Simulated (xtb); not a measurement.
xtb input (GFN2-xTB):

```bash
xtb mol.xyz --gfn 2 --ohess tight --chrg -1 --uhf 0
```
mol.xyz:
```
4

C     -0.00754697     0.21956765    -0.83024135
C     -0.00311997     0.27065639     0.48154787
H      0.02286543    -0.67815123    -1.34790080
O      0.01924305     0.19607117     1.68804121
```

Output:

```
-----------------------------------------------------------
     |                   =====================                   |
     |                           x T B                           |
     |                   =====================                   |
     |                         S. Grimme                         |
     |          Mulliken Center for Theoretical Chemistry        |
     |                    University of Bonn                     |
      -----------------------------------------------------------

   xtb is free software: you can redistribute it and/or modify it under
   the terms of the GNU Lesser General Public License as published by
   the Free Software Foundation, either version 3 of the License, or
   (at your option) any later version.

   xtb is distributed in the hope that it will be useful,
   but WITHOUT ANY WARRANTY; without even the implied warranty of
   MERCHANTABILITY or FITNESS FOR A PARTICULAR PURPOSE.  See the
   GNU Lesser General Public License for more details.

   Cite this work as:
   * C. Bannwarth, E. Caldeweyher, S. Ehlert, A. Hansen, P. Pracht,
     J. Seibert, S. Spicher, S. Grimme, WIREs Comput. Mol. Sci., 2020, 11,
     e01493. DOI: 10.1002/wcms.1493

   for GFN2-xTB:
   * C. Bannwarth, S. Ehlert and S. Grimme., J. Chem. Theory Comput., 2019,
     15, 1652-1671. DOI: 10.1021/acs.jctc.8b01176
   for GFN1-xTB:
   * S. Grimme, C. Bannwarth, P. Shushkov, J. Chem. Theory Comput., 2017,
     13, 1989-2009. DOI: 10.1021/acs.jctc.7b00118
   for GFN0-xTB:
   * P. Pracht, E. Caldeweyher, S. Ehlert, S. Grimme, ChemRxiv, 2019, preprint.
     DOI: 10.26434/chemrxiv.8326202.v1
   for GFN-FF:
   * S. Spicher and S. Grimme, Angew. Chem. Int. Ed., 2020, 59, 15665-15673.
     DOI: 10.1002/anie.202004239

   for ALPB and GBSA implicit solvation:
   * S. Ehlert, M. Stahn, S. Spicher, S. Grimme, J. Chem. Theory Comput.,
     2021, 17, 4250-4261. DOI: 10.1021/acs.jctc.1c00471

   for ddCOSMO and CPCM-X implicit solvation:
   * M. Stahn, S. Ehlert, S. Grimme, J. Phys. Chem. A,
     2023, XX, XXXX-XXXX. DOI: 10.1021/acs.jpca.3c04382

   for DFT-D4:
   * E. Caldeweyher, C. Bannwarth and S. Grimme, J. Chem. Phys., 2017,
     147, 034112. DOI: 10.1063/1.4993215
   * E. Caldeweyher, S. Ehlert, A. Hansen, H. Neugebauer, S. Spicher,
     C. Bannwarth and S. Grimme, J. Chem. Phys., 2019, 150, 154122.
     DOI: 10.1063/1.5090222
   * E. Caldeweyher, J.-M. Mewes, S. Ehlert and S. Grimme, Phys. Chem. Chem. Phys.
     2020, 22, 8499-8512. DOI: 10.1039/D0CP00502A

   for sTDA-xTB:
   * S. Grimme and C. Bannwarth, J. Chem. Phys., 2016, 145, 054103.
     DOI: 10.1063/1.4959605

   in the mass-spec context:
   * V. Asgeirsson, C. Bauer and S. Grimme, Chem. Sci., 2017, 8, 4879.
[...]
molecular dipole:
                 x           y           z       tot (Debye)
 q only:        0.018      -0.407      -1.239
   full:        0.049      -0.607      -1.408       3.899
molecular quadrupole (traceless):
                xx          xy          yy          xz          yz          zz
 q only:        4.309       0.026       3.614       0.063      -2.744      -7.923
  q+dip:        3.399      -0.001       2.973      -0.005      -1.944      -6.372
   full:        4.146       0.004       3.630      -0.019      -2.266      -7.776

           -------------------------------------------------
          |                Geometry Summary                 |
           -------------------------------------------------

      molecular mass/u    :       41.0288175
   center of mass at/Å    :       -0.0051695       0.1811202       0.5917861
  moments of inertia/u·Å² :        0.2703880E+00   0.4662763E+02   0.4689802E+02
rotational constants/cm⁻¹ :        0.6234607E+02   0.3615374E+00   0.3594530E+00

 * 1 selected distances

     #   Z          #   Z                                           value/Å
     1   6 C        2   6 C                                       1.2238201 (max)

 * 1 distinct bonds (by element types)

   Z      Z             #   av. dist./Å        max./Å        min./Å
   6 C    6 C           1     1.2238201     1.2238201     1.2238201

           -------------------------------------------------
          |               Frequency Printout                |
           -------------------------------------------------
 projected vibrational frequencies (cm⁻¹)
eigval :       -0.00    -0.00    -0.00    -0.00     0.00     0.00
eigval :      394.00   554.42   568.86  1258.26  2299.03  3212.47
 reduced masses (amu)
   1: 14.92   2: 14.71   3: 10.86   4:  7.39   5: 11.97   6: 13.40   7: 10.50   8:  6.97
   9:  4.63  10: 13.78  11: 11.53  12:  2.42
 IR intensities (km·mol⁻¹)
   1: 13.09   2: 26.23   3: 11.33   4: 14.22   5: 30.01   6: 24.12   7: 61.25   8:  8.10
   9: 30.42  10:120.23  11:896.66  12: 87.25
 Raman intensities (Ä⁴*amu⁻¹)
   1:  0.00   2:  0.00   3:  0.00   4:  0.00   5:  0.00   6:  0.00   7:  0.00   8:  0.00
   9:  0.00  10:  0.00  11:  0.00  12:  0.00
 output can be read by thermo (or use thermo option).
 writing <g98.out> molden fake output.
 recommended (thermochemical) frequency scaling factor: 1.0
           -------------------------------------------------
          |             Thermodynamic Functions             |
           -------------------------------------------------

cs  symmetry found (for desy threshold:  0.10E+00) used in thermo

          ...................................................
          :                      SETUP                      :
          :.................................................:
          :  # frequencies                           6      :
          :  # imaginary freq.                       0      :
          :  linear?                             false      :
          :  only rotor calc.                    false      :
          :  symmetry                               cs      :
          :  rotational number                       1      :
          :  scaling factor                  1.0000000      :
          :  rotor cutoff                   50.0000000 cm⁻¹ :
          :  imag. cutoff                  -20.0000000 cm⁻¹ :
          :.................................................:

    mode    ω/cm⁻¹     T·S(HO)/kcal·mol⁻¹    T·S(FR)/kcal·mol⁻¹   T·S(vib)
   ------------------------------------------------------------------------
   ------------------------------------------------------------------------

   temp. (K)  partition function   enthalpy   heat capacity  entropy
                                   cal/mol     cal/K/mol   cal/K/mol   J/K/mol
 298.15  VIB   1.35                  435.161      3.885      2.060
Note: The following floating-point exceptions are signalling: IEEE_DENORMAL
normal termination of xtb
         ROT  0.186E+04              888.752      2.981     17.939
         INT  0.251E+04             1323.913      6.866     19.999
         TR   0.254E+27             1481.254      4.968     37.046
         TOT                        2805.1671    11.8342    57.0442   238.6731

       T/K    H(0)-H(T)+PV         H(T)/Eh          T*S/Eh         G(T)/Eh
   ------------------------------------------------------------------------
    298.15    0.447032E-02    0.233496E-01    0.271036E-01   -0.375399E-02
   ------------------------------------------------------------------------

         :::::::::::::::::::::::::::::::::::::::::::::::::::::
         ::                  THERMODYNAMIC                  ::
         :::::::::::::::::::::::::::::::::::::::::::::::::::::
         :: total free energy          -8.973105927025 Eh   ::
         ::.................................................::
         :: total energy               -8.969351937044 Eh   ::
         :: zero point energy           0.018879255002 Eh   ::
         :: G(RRHO) w/o ZPVE           -0.022633244983 Eh   ::
         :: G(RRHO) contrib.           -0.003753989981 Eh   ::
         :::::::::::::::::::::::::::::::::::::::::::::::::::::

optimized geometry written to: xtbopt.xyz

           -------------------------------------------------
          | TOTAL ENERGY               -8.969351937044 Eh   |
          | TOTAL ENTHALPY             -8.946002363695 Eh   |
          | TOTAL FREE ENERGY          -8.973105927025 Eh   |
          | GRADIENT NORM               0.000203508604 Eh/α |
          | HOMO-LUMO GAP               5.896588745014 eV   |
           -------------------------------------------------

------------------------------------------------------------------------
------------------------------------------------------------------------
 total:
 SCF:
 ANC optimizer:
 analytical hessian:
```
